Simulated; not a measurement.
# Data sheet: PbO$_{2}$ (DFT)

PbO$_{2}$:
```cif
data_O4Pb2
_chemical_formula_sum 'Pb2 O4'
_space_group_name_H-M_alt 'P42/mnm'
_space_group_IT_number 136
_space_group_name_Hall '-P 4n 2n'
_cell_length_a 4.99785
_cell_length_b 4.99785
_cell_length_c 3.41096
_cell_angle_alpha 90.000
_cell_angle_beta 90.000
_cell_angle_gamma 90.000
loop_
_atom_site_label
_atom_site_type_symbol
_atom_site_symmetry_multiplicity
_atom_site_Wyckoff_symbol
_atom_site_fract_x
_atom_site_fract_y
_atom_site_fract_z
_atom_site_occupancy
Pb1 Pb 2 a 0.00000 0.00000 0.00000 1
O1 O 4 f 0.30763 0.30763 0.00000 1
```

Space group P4_2/mnm (No. 136), rutile; conventional cell a = b = 4.998 Å, c = 3.411 Å, α = β = γ = 90.00°.

Method: PBEsol (plane waves, PAW). Geometry: relaxed at this level of theory. Other levels are named where they apply.

### Cell and energy

```yaml
volume_per_atom: 14.20 Å³
density: 9.32 g/cm³
Formation energy from the elements (no fitted shifts): -80 kJ/mol of atoms
```

### Electronic structure

```yaml
electronic_character: metallic (no gap)
Density of states at the Fermi level: 0.05 states/eV per atom (mean over ±0.08 eV)
Gap with spin–orbit coupling: about 0.04 eV between the points of a coarse 6×6×9 mesh and a sparse path, which can miss a small band overlap, so not proof of a real gap
```

### Mechanics

```yaml
Bulk modulus (Birch–Murnaghan fit): 123 GPa
Pressure derivative B′: 5.8
```

### Phonons

```yaml
highest_zone_centre_frequency: 612 cm^-1
zone_centre_stability: no imaginary mode at Γ
```

Measured values beside these (the calculation is for a static lattice, so differences also hold thermal and zero-point effects unless the basis says static lattice):

| quantity | measured | PBEsol | basis and source |
|---|---|---|---|
| a (Å) | 4.958 | 4.998 | room temperature; as given in Zenji Hiroi, Progress in Solid State Chemistry (2015), arXiv:1503.02262 |
| c (Å) | 3.388 | 3.411 | room temperature; as given in Zenji Hiroi, Progress in Solid State Chemistry (2015), arXiv:1503.02262 |
| ΔH_f (eV/atom) | -0.95 | -0.83 | room temperature; 298 K; as given in arXiv:1811.08952 |

The PBEsol relaxation kept the symmetry of its start. A small band overlap can be real or an error of a semilocal functional. As this level gives no gap, phonon frequencies hold no LO–TO term and depend on the k-mesh and smearing (Fermi–Dirac, 0.1 eV here). The references are the lowest solids computed at this level, not always the standard phases (solids in place of the gases). Spin–orbit coupling is left out wherever it is not named.

Potentials: the later of the program's two PAW sets.
